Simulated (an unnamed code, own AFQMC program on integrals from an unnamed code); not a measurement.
**BSiH₅ (singlet): quantum Monte Carlo beside coupled cluster at distance B1–H4 along a hydrogen transfer = 1.603 Å, cc-pVDZ**

How near does AFQMC come to the top of the ladder for BSiH₅ (singlet)?

Computed with the unnamed code, Gaussian basis, and an in-house AFQMC program on its integrals; all values are calculated. Level: cc-pVDZ, frozen cores.

To be run: CCSD(T) on RHF; PBE (unrestricted); CCSDT(Q) on RHF; CCSD(T) on RHF; r2SCAN (unrestricted); PBE0 (unrestricted); CCSD(T) on RHF; B3LYP (unrestricted); wB97M-V (unrestricted); B2PLYP (unrestricted); PBE (unrestricted); r2SCAN (unrestricted); PBE0 (unrestricted); B3LYP (unrestricted); wB97M-V (unrestricted); B2PLYP (unrestricted); Phaseless AFQMC, CISD trial on RHF; UHF; CCSD(T) on UHF; CCSDT(Q) on UHF; Phaseless AFQMC, CISD trial on UHF.

## Step 1: The system

The geometry derives from fragments relaxed apart (PBE0/def2-TZVP) and kept rigid, so it is no stationary point. A hydrogen atom is moved between rigid fragments.

7 atoms, charge 0, spin multiplicity 1.

Atoms are counted from 1 here; the program's logs count them from 0.

Bond lengths: B1–H2 1.193 Å, B1–H3 1.193 Å, H4–Si5 1.440 Å, Si5–H6 1.526 Å, Si5–H7 1.526 Å. Angles: H2–B1–H3 120.0°, H4–Si5–H6 113.7°, H4–Si5–H7 113.7°, H6–Si5–H7 91.2°.

## Step 2: CCSD(T) on RHF

The input, in.yaml:

```yaml
crystal:
  periodic: [false, false, false]
  atoms:
    - {symbol: B, position_ang: [-2.122290, 0.040114, 0.000000]}
    - {symbol: H, position_ang: [-2.719023, 1.073685, 0.000000]}
    - {symbol: H, position_ang: [-2.719024, -0.993457, 0.000000]}
    - {symbol: H, position_ang: [-0.519290, 0.040114, 0.000000]}
    - {symbol: Si, position_ang: [0.920710, 0.040114, 0.000000]}
    - {symbol: H, position_ang: [1.532890, -0.834170, 1.090012]}
    - {symbol: H, position_ang: [1.532890, -0.834170, -1.090012]}
basis:
  gaussian: {orbitals: cc-pVDZ}
magnetization: {spin_polarized: false}
correlation: {method: ccsd_t, electrons: outside_noble_gas, hamiltonian_folder: ham}
```

Launch:

```sh
dft run in.yaml --threads 1 --pin off --events-out ev --progress --plain --max-ram 24576MiB --backend cuda --devices 0, --max-vram 18GiB
```

The log of the run, cut to the lines that bear on the results:

```text
Functional definition: HF
  name "HF"
  cite "Fock, Z. Phys. 61, 126 (1930) doi:10.1007/BF01340294"
  parent pbe
[...]
529 factors; integrals over basis functions are off by at most 1.4e-3 eV
[...]
mean field -8607.55452576 eV, -316.3217944115 hartree, gradient 2.6e-6 eV, S^2 0.000000; 4 other end points of the search recorded, 0 dependent functions left out; unrestricted orbitals would lower it
determinant -8607.55452576 eV, -316.3217944115 hartree, with singles and doubles -8614.41571845 eV, -316.5739385924 hartree
determinant -8600.52033616 eV, -316.0632927120 hartree, with singles and doubles -8607.86036625 eV, -316.3330338425 hartree
6 core orbitals not correlated: weight in the atoms' cores, before any rotation towards them, 1.000 or more for the frozen orbitals, at most 0.000 for the correlated occupied ones
reference -8607.55452576 eV, -316.3217944115 hartree; 6, 6 occupied and 45, 45 virtual orbitals, 529 factors
second order -5.46953694 eV of doubles, -0.00000000 eV of singles
cycle   1  -6.86182876 eV  change   -6.4e-4 eV  update   3.7e-3
[...]
cycle   9  -6.86333106 eV  change    6.7e-6 eV  update   3.8e-6
perturbative correction -0.22483090 eV, -0.0082623832 hartree
Total energy: -8614.64268772 eV, -316.5822795592 hartree
```

Wall time 6 s (1 × NVIDIA H100 80GB HBM3 with 1 thread of AMD EPYC 7R13 (Zen 3), shared host); peak host memory 1.6 GiB.

From the report: correlation -7.0882 eV; T1 0.032; largest double amplitude 0.16.

This run also writes the integrals to the folder ham.

## Step 3: PBE (unrestricted)

in.yaml: that of step 2 with these lines changed.

```diff
@@ -12,3 +12,4 @@
   gaussian: {orbitals: cc-pVDZ}
-magnetization: {spin_polarized: false}
-correlation: {method: ccsd_t, electrons: outside_noble_gas, hamiltonian_folder: ham}
+magnetization: {spin_polarized: true, initial_magnetization: 0}
+hamiltonian: {xc: {name: PBE}}
+output: {orbitals: {seedname: orbitals}}
```

Launch:

```sh
dft run in.yaml --threads 1 --pin off --events-out ev --progress --plain --max-ram 8192MiB --backend cpu
```

The log of the run, cut to the lines that bear on the results:

```text
Functional definition: PBE
  name "PBE"
  cite "Perdew, Burke & Ernzerhof, Phys. Rev. Lett. 77, 3865 (1996) doi:10.1103/PhysRevLett.77.3865"
  parent pbe
[...]
682 factors; their error is unknown
[...]
mean field -8624.47973245 eV, -316.9437842853 hartree, gradient 9.2e-6 eV, S^2 0.068053; 15 other end points of the search recorded, 0 dependent functions left out
reference -8624.47976759 eV, -316.9437855767 hartree; 12, 12 occupied and 45, 45 virtual orbitals, 682 factors
Total energy: -8624.47976759 eV, -316.9437855767 hartree
```

Wall time 8.5 s (1 thread of AMD EPYC 7R13 (Zen 3), shared host); peak memory 1.6 GiB.

From the report: ⟨S²⟩ of the determinant 0.068 (pure singlet: 0.00).

## Step 4: CCSDT(Q) on RHF

in.yaml: that of step 3 with these lines changed.

```diff
@@ -12,4 +12,3 @@
   gaussian: {orbitals: cc-pVDZ}
-magnetization: {spin_polarized: true, initial_magnetization: 0}
-hamiltonian: {xc: {name: PBE}}
-output: {orbitals: {seedname: orbitals}}
+magnetization: {spin_polarized: false}
+correlation: {method: ccsdt_q, electrons: outside_noble_gas}
```

Launch:

```sh
dft run in.yaml --threads 1 --pin off --events-out ev --progress --plain --max-ram 24576MiB --backend cuda --devices 0, --max-vram 18GiB
```

The log of the run, cut to the lines that bear on the results:

```text
Functional definition: HF
  name "HF"
  cite "Fock, Z. Phys. 61, 126 (1930) doi:10.1007/BF01340294"
  parent pbe
[...]
1077 factors; integrals over basis functions are off by at most 2.3e-7 eV
[...]
mean field -8607.55455192 eV, -316.3217953731 hartree, gradient 2.6e-6 eV, S^2 0.000000; 4 other end points of the search recorded, 0 dependent functions left out; unrestricted orbitals would lower it
determinant -8607.55455192 eV, -316.3217953731 hartree, with singles and doubles -8614.41572774 eV, -316.5739389336 hartree
determinant -8600.52033103 eV, -316.0632925233 hartree, with singles and doubles -8607.86036040 eV, -316.3330336276 hartree
6 core orbitals not correlated: weight in the atoms' cores, before any rotation towards them, 1.000 or more for the frozen orbitals, at most 0.000 for the correlated occupied ones
reference -8607.55455192 eV, -316.3217953731 hartree; 6, 6 occupied and 45, 45 virtual orbitals, 1077 factors
second order -5.46959046 eV of doubles, -0.00000000 eV of singles
cycle   1  -6.41869937 eV  change   -9.5e-1 eV  update   1.0e-1
[...]
cycle  20  -7.13467596 eV  change    1.2e-6 eV  update   4.7e-7
perturbative correction -0.01515982 eV, -0.0005571129 hartree
Total energy: -8614.70438769 eV, -316.5845469914 hartree
```

Wall time 6.5 s (1 × NVIDIA H100 80GB HBM3 with 1 thread of AMD EPYC 7R13 (Zen 3), shared host); peak host memory 1.6 GiB.

From the report: correlation -7.1498 eV; T1 0.036; largest double amplitude 0.22.

## Step 5: CCSD(T) on RHF

in.yaml: that of step 4 with these lines changed.

```diff
@@ -11,4 +11,4 @@
 basis:
-  gaussian: {orbitals: cc-pVDZ}
+  gaussian: {orbitals: def2-TZVPP}
 magnetization: {spin_polarized: false}
-correlation: {method: ccsdt_q, electrons: outside_noble_gas}
+correlation: {method: ccsd_t, electrons: outside_noble_gas}
```

Same command.

The log of the run, cut to the lines that bear on the results:

```text
Functional definition: HF
  name "HF"
  cite "Fock, Z. Phys. 61, 126 (1930) doi:10.1007/BF01340294"
  parent pbe
[...]
811 factors; integrals over basis functions are off by at most 1.5e-3 eV
[...]
mean field -8608.07999071 eV, -316.3411048925 hartree, gradient 2.4e-6 eV, S^2 0.000000; 5 other end points of the search recorded, 0 dependent functions left out; unrestricted orbitals would lower it
determinant -8608.07999071 eV, -316.3411048925 hartree, with singles and doubles -8616.23080445 eV, -316.6406417724 hartree
determinant -8601.43793485 eV, -316.0970138416 hartree, with singles and doubles -8610.01823511 eV, -316.4123340602 hartree
6 core orbitals not correlated: weight in the atoms' cores, before any rotation towards them, 1.000 or more for the frozen orbitals, at most 0.000 for the correlated occupied ones
reference -8608.07999071 eV, -316.3411048925 hartree; 6, 6 occupied and 131, 131 virtual orbitals, 811 factors
second order -6.66389269 eV of doubles, -0.00000000 eV of singles
cycle   1  -7.92271492 eV  change   -5.2e-1 eV  update   3.0e-2
[...]
cycle  11  -7.94776314 eV  change    4.6e-7 eV  update   5.6e-6
perturbative correction -0.31624864 eV, -0.0116219230 hartree
Total energy: -8616.34400249 eV, -316.6448017236 hartree
```

Run time: 10 s. Hardware: 1 × NVIDIA H100 80GB HBM3 with 1 thread of AMD EPYC 7R13 (Zen 3), shared host; peak host memory 1.6 GiB.

From the report: correlation -8.2640 eV; T1 0.032; largest double amplitude 0.14.

## Step 6: r2SCAN (unrestricted)

in.yaml: that of step 5 with these lines changed.

```diff
@@ -11,4 +11,4 @@
 basis:
-  gaussian: {orbitals: def2-TZVPP}
-magnetization: {spin_polarized: false}
-correlation: {method: ccsd_t, electrons: outside_noble_gas}
+  gaussian: {orbitals: cc-pVDZ}
+magnetization: {spin_polarized: true, initial_magnetization: 0}
+hamiltonian: {xc: {name: r2SCAN}}
```

Launch:

```sh
dft run in.yaml --threads 1 --pin off --events-out ev --progress --plain --max-ram 8192MiB --backend cpu
```

The log of the run, cut to the lines that bear on the results:

```text
Functional definition: r2SCAN
  name "r2SCAN"
  cite "Furness, Kaplan, Ning, Perdew & Sun, J. Phys. Chem. Lett. 11, 8208 (2020) doi:10.1021/acs.jpclett.0c02405"
  cite "Furness, Kaplan, Ning, Perdew & Sun, J. Phys. Chem. Lett. 11, 9248 (2020) doi:10.1021/acs.jpclett.0c03077"
  parent r2scan
[...]
682 factors; their error is unknown
[...]
mean field -8628.66580823 eV, -317.0976197326 hartree, gradient 3.5e-6 eV, S^2 0.308182; 13 other end points of the search recorded, 0 dependent functions left out
reference -8628.66581958 eV, -317.0976201497 hartree; 12, 12 occupied and 45, 45 virtual orbitals, 682 factors
Total energy: -8628.66581958 eV, -317.0976201497 hartree
```

Run time: 18 s. Hardware: 1 thread of AMD EPYC 7R13 (Zen 3), shared host; peak memory 1.6 GiB.

From the report: ⟨S²⟩ of the determinant 0.308 (pure singlet: 0.00).

## Step 7: PBE0 (unrestricted)

in.yaml: that of step 6 with these lines changed.

```diff
@@ -13,2 +13,3 @@
 magnetization: {spin_polarized: true, initial_magnetization: 0}
-hamiltonian: {xc: {name: r2SCAN}}
+hamiltonian: {xc: {name: PBE0}}
+output: {orbitals: {seedname: orbitals}}
```

Same command.

The log of the run, cut to the lines that bear on the results:

```text
Functional definition: PBE0
  name "PBE0"
  cite "Adamo & Barone, J. Chem. Phys. 110, 6158 (1999) doi:10.1063/1.478522"
  cite "Perdew, Burke & Ernzerhof, Phys. Rev. Lett. 77, 3865 (1996) doi:10.1103/PhysRevLett.77.3865"
  parent pbe
[...]
529 factors; integrals over basis functions are off by at most 1.4e-3 eV
[...]
mean field -8625.48657206 eV, -316.9807849584 hartree, gradient 1.6e-5 eV, S^2 0.274378; 4 other end points of the search recorded, 0 dependent functions left out
reference -8625.48659869 eV, -316.9807859372 hartree; 12, 12 occupied and 45, 45 virtual orbitals, 529 factors
Total energy: -8625.48659869 eV, -316.9807859372 hartree
```

Run time: 3 s. Hardware: 1 thread of AMD EPYC 7R13 (Zen 3), shared host; peak memory 1.6 GiB.

From the report: ⟨S²⟩ of the determinant 0.274 (pure singlet: 0.00).

## Step 8: CCSD(T) on RHF

in.yaml: that of step 7 with these lines changed.

```diff
@@ -11,5 +11,4 @@
 basis:
-  gaussian: {orbitals: cc-pVDZ}
-magnetization: {spin_polarized: true, initial_magnetization: 0}
-hamiltonian: {xc: {name: PBE0}}
-output: {orbitals: {seedname: orbitals}}
+  gaussian: {orbitals: "def2-QZVPP.json"}
+magnetization: {spin_polarized: false}
+correlation: {method: ccsd_t, electrons: outside_noble_gas}
```

Launch:

```sh
dft run in.yaml --threads 1 --pin off --events-out ev --progress --plain --max-ram 24576MiB --backend cuda --devices 0, --max-vram 18GiB
```

The log of the run, cut to the lines that bear on the results:

```text
Functional definition: HF
  name "HF"
  cite "Fock, Z. Phys. 61, 126 (1930) doi:10.1007/BF01340294"
  parent pbe
[...]
1620 factors; integrals over basis functions are off by at most 1.0e-3 eV
[...]
mean field -8608.36665306 eV, -316.3516395393 hartree, gradient 6.5e-6 eV, S^2 0.000000; 1 other end points of the search recorded, 0 dependent functions left out; unrestricted orbitals would lower it
6 core orbitals not correlated: weight in the atoms' cores, before any rotation towards them, 1.000 or more for the frozen orbitals, at most 0.000 for the correlated occupied ones
reference -8608.36665306 eV, -316.3516395393 hartree; 6, 6 occupied and 265, 265 virtual orbitals, 1620 factors
second order -7.07186459 eV of doubles, -0.00000000 eV of singles
cycle   1  -7.80596100 eV  change   -7.3e-1 eV  update   9.1e-2
[...]
cycle  14  -8.23659932 eV  change   -5.4e-6 eV  update   2.7e-6
perturbative correction -0.34388276 eV, -0.0126374585 hartree
Total energy: -8616.94713514 eV, -316.6669664399 hartree
```

Run time: 11 s. Hardware: 1 × NVIDIA H100 80GB HBM3 with 1 thread of AMD EPYC 7R13 (Zen 3), shared host; peak host memory 1.6 GiB.

From the report: correlation -8.5805 eV; T1 0.032; largest double amplitude 0.13.

## Step 9: B3LYP (unrestricted)

in.yaml: that of step 8 with these lines changed.

```diff
@@ -11,4 +11,4 @@
 basis:
-  gaussian: {orbitals: "def2-QZVPP.json"}
-magnetization: {spin_polarized: false}
-correlation: {method: ccsd_t, electrons: outside_noble_gas}
+  gaussian: {orbitals: cc-pVDZ}
+magnetization: {spin_polarized: true, initial_magnetization: 0}
+hamiltonian: {xc: {name: B3LYP}}
```

Launch:

```sh
dft run in.yaml --threads 1 --pin off --events-out ev --progress --plain --max-ram 8192MiB --backend cpu
```

The log of the run, cut to the lines that bear on the results:

```text
Functional definition: B3LYP
  name "B3LYP"
  cite "Stephens, Devlin, Chabalowski & Frisch, J. Phys. Chem. 98, 11623 (1994) doi:10.1021/j100096a001"
  cite "Becke, Phys. Rev. A 38, 3098 (1988) doi:10.1103/PhysRevA.38.3098"
  cite "Lee, Yang & Parr, Phys. Rev. B 37, 785 (1988) doi:10.1103/PhysRevB.37.785"
  cite "Vosko, Wilk & Nusair, Can. J. Phys. 58, 1200 (1980) doi:10.1139/p80-159"
[...]
529 factors; integrals over basis functions are off by at most 1.4e-3 eV
[...]
mean field -8630.99203388 eV, -317.1831069486 hartree, gradient 9.5e-6 eV, S^2 0.095355; 4 other end points of the search recorded, 0 dependent functions left out
reference -8630.99227786 eV, -317.1831159146 hartree; 12, 12 occupied and 45, 45 virtual orbitals, 529 factors
Total energy: -8630.99227786 eV, -317.1831159146 hartree
```

Wall time 4.3 s (1 thread of AMD EPYC 7R13 (Zen 3), shared host); peak memory 1.6 GiB.

From the report: ⟨S²⟩ of the determinant 0.095 (pure singlet: 0.00).

## Step 10: wB97M-V (unrestricted)

in.yaml: that of step 9 with these lines changed.

```diff
@@ -13,2 +13,3 @@
 magnetization: {spin_polarized: true, initial_magnetization: 0}
-hamiltonian: {xc: {name: B3LYP}}
+hamiltonian: {xc: {name: wB97M-V}}
+output: {orbitals: {seedname: orbitals}}
```

Launched as before.

The log of the run, cut to the lines that bear on the results:

```text
Functional definition: wB97M-V
  name "wB97M-V"
  cite "Mardirossian & Head-Gordon, J. Chem. Phys. 144, 214110 (2016) doi:10.1063/1.4952647"
  cite "Becke, J. Chem. Phys. 107, 8554 (1997) doi:10.1063/1.475007"
  cite "Vydrov & Van Voorhis, J. Chem. Phys. 133, 244103 (2010) doi:10.1063/1.3521275"
  # Of w^i u^j: cxij and so on, Table III.
[...]
  gx(w, u) = 1 - cx + cx01*u + cx10*w
  gss(w, u) = css00 + css04*u^4 + css10*w + css20*w^2 + css43*w^4*u^3
  gos(w, u) = cos00 + cos10*w + (cos20 + cos21*u)*w^2 + (cos60 + cos61*u)*w^6
[...]
      + integral(e_c_pw_mod_opposite_spin*gos(b97_w_opposite, b97_u_opposite)) + vv10(b, c)
529 factors; integrals over basis functions are off by at most 1.4e-3 eV
209 factors; integrals over basis functions are off by at most 1.4e-5 eV
[...]
mean field -8628.28105284 eV, -317.0834802330 hartree, gradient 1.0e-5 eV, S^2 0.000000; 2 other end points of the search recorded, 0 dependent functions left out
reference -8628.28109363 eV, -317.0834817318 hartree; 12, 12 occupied and 45, 45 virtual orbitals, 529 factors
Total energy: -8628.28109363 eV, -317.0834817318 hartree
```

Wall time 10 s (1 thread of AMD EPYC 7R13 (Zen 3), shared host); peak memory 1.6 GiB.

From the report: ⟨S²⟩ of the determinant 0.000 (pure singlet: 0.00).

## Step 11: B2PLYP (unrestricted)

in.yaml: that of step 10 with these lines changed.

```diff
@@ -13,3 +13,3 @@
 magnetization: {spin_polarized: true, initial_magnetization: 0}
-hamiltonian: {xc: {name: wB97M-V}}
-output: {orbitals: {seedname: orbitals}}
+hamiltonian: {xc: {name: B2PLYP}}
+correlation: {electrons: outside_noble_gas}
```

Same command.

The log of the run, cut to the lines that bear on the results:

```text
Functional definition: B2PLYP
  name "B2PLYP"
  cite "Grimme, J. Chem. Phys. 124, 034108 (2006) doi:10.1063/1.2148954"
  cite "Becke, Phys. Rev. A 38, 3098 (1988) doi:10.1103/PhysRevA.38.3098"
  cite "Lee, Yang & Parr, Phys. Rev. B 37, 785 (1988) doi:10.1103/PhysRevB.37.785"
[...]
529 factors; integrals over basis functions are off by at most 1.4e-3 eV
[...]
mean field -8623.58323558 eV, -316.9108386330 hartree, gradient 2.3e-6 eV, S^2 0.456106; 6 other end points of the search recorded, 0 dependent functions left out
6 core orbitals not correlated: weight in the atoms' cores, before any rotation towards them, 1.000 or more for the frozen orbitals, at most 0.000 for the correlated occupied ones
reference -8623.58339188 eV, -316.9108443768 hartree; 6, 6 occupied and 45, 45 virtual orbitals, 529 factors
second order -6.41577825 eV of doubles, -0.00000000 eV of singles
Total energy: -8625.31565201 eV, -316.9745037623 hartree
```

It took 4.1 s on 1 thread of AMD EPYC 7R13 (Zen 3), shared host; peak memory 1.6 GiB.

From the report: ⟨S²⟩ of the determinant 0.456 (pure singlet: 0.00).

## Step 12: PBE (unrestricted)

in.yaml: that of step 11 with these lines changed.

```diff
@@ -11,5 +11,5 @@
 basis:
-  gaussian: {orbitals: cc-pVDZ}
+  gaussian: {orbitals: def2-TZVP}
 magnetization: {spin_polarized: true, initial_magnetization: 0}
-hamiltonian: {xc: {name: B2PLYP}}
-correlation: {electrons: outside_noble_gas}
+hamiltonian: {xc: {name: PBE}}
+output: {orbitals: {seedname: orbitals}}
```

The command is unchanged.

The log of the run, cut to the lines that bear on the results:

```text
Functional definition: PBE
  name "PBE"
  cite "Perdew, Burke & Ernzerhof, Phys. Rev. Lett. 77, 3865 (1996) doi:10.1103/PhysRevLett.77.3865"
  parent pbe
[...]
641 factors; their error is unknown
[...]
mean field -8625.09797604 eV, -316.9665043181 hartree, gradient 4.8e-6 eV, S^2 0.073717; 15 other end points of the search recorded, 0 dependent functions left out
reference -8625.09802033 eV, -316.9665059456 hartree; 12, 12 occupied and 86, 86 virtual orbitals, 641 factors
Total energy: -8625.09802033 eV, -316.9665059456 hartree
```

Wall time 15 s (1 thread of AMD EPYC 7R13 (Zen 3), shared host); peak memory 1.6 GiB.

From the report: ⟨S²⟩ of the determinant 0.074 (pure singlet: 0.00).

## Step 13: r2SCAN (unrestricted)

in.yaml: that of step 12 with these lines changed.

```diff
@@ -13,3 +13,2 @@
 magnetization: {spin_polarized: true, initial_magnetization: 0}
-hamiltonian: {xc: {name: PBE}}
-output: {orbitals: {seedname: orbitals}}
+hamiltonian: {xc: {name: r2SCAN}}
```

The command is unchanged.

The log of the run, cut to the lines that bear on the results:

```text
Functional definition: r2SCAN
  name "r2SCAN"
  cite "Furness, Kaplan, Ning, Perdew & Sun, J. Phys. Chem. Lett. 11, 8208 (2020) doi:10.1021/acs.jpclett.0c02405"
  cite "Furness, Kaplan, Ning, Perdew & Sun, J. Phys. Chem. Lett. 11, 9248 (2020) doi:10.1021/acs.jpclett.0c03077"
  parent r2scan
[...]
641 factors; their error is unknown
[...]
mean field -8629.21908160 eV, -317.1179521541 hartree, gradient 7.1e-6 eV, S^2 0.313358; 19 other end points of the search recorded, 0 dependent functions left out
reference -8629.21909819 eV, -317.1179527636 hartree; 12, 12 occupied and 86, 86 virtual orbitals, 641 factors
Total energy: -8629.21909819 eV, -317.1179527636 hartree
```

Run time: 50 s. Hardware: 1 thread of AMD EPYC 7R13 (Zen 3), shared host; peak memory 1.6 GiB.

From the report: ⟨S²⟩ of the determinant 0.313 (pure singlet: 0.00).

## Step 14: PBE0 (unrestricted)

in.yaml: that of step 13 with these lines changed.

```diff
@@ -13,2 +13,3 @@
 magnetization: {spin_polarized: true, initial_magnetization: 0}
-hamiltonian: {xc: {name: r2SCAN}}
+hamiltonian: {xc: {name: PBE0}}
+output: {orbitals: {seedname: orbitals}}
```

The command is unchanged.

The log of the run:

```text
Functional definition: PBE0
  name "PBE0"
  cite "Adamo & Barone, J. Chem. Phys. 110, 6158 (1999) doi:10.1063/1.478522"
  cite "Perdew, Burke & Ernzerhof, Phys. Rev. Lett. 77, 3865 (1996) doi:10.1103/PhysRevLett.77.3865"
  parent pbe
  parameter a = 0.25
  parameter kappa = 0.804
  parameter beta = 0.06672455060314922
  exchange = (1 - a)*pbe_x(kappa = kappa, mu = beta*pi^2/3) + a*exact_x
  correlation = pbe_c(beta = beta)
657 factors; their error is unknown
mean field evaluation 1: about -8625.2996 eV, gradient 8.9e0 eV
mean field evaluation 2: about -8625.6947 eV, gradient 5.6e0 eV
mean field evaluation 4: about -8625.9522 eV, gradient 7.4e-1 eV
mean field evaluation 8: about -8625.9835 eV, gradient 1.1e-1 eV
mean field evaluation 16: about -8625.9835 eV, gradient 1.2e-5 eV
mean field evaluation 32: about -8625.4113 eV, gradient 5.5e0 eV
mean field -8626.00916207 eV, -316.9999897871 hartree, gradient 1.2e-5 eV, S^2 0.265898; 4 other end points of the search recorded, 0 dependent functions left out
reference -8626.00919557 eV, -316.9999910182 hartree; 12, 12 occupied and 86, 86 virtual orbitals, 657 factors
Total energy: -8626.00919557 eV, -316.9999910182 hartree
```

It took 7.5 s on 1 thread of AMD EPYC 7R13 (Zen 3), shared host; peak memory 1.6 GiB.

From the report: ⟨S²⟩ of the determinant 0.266 (pure singlet: 0.00).

(Continued in part 2 of 2.)
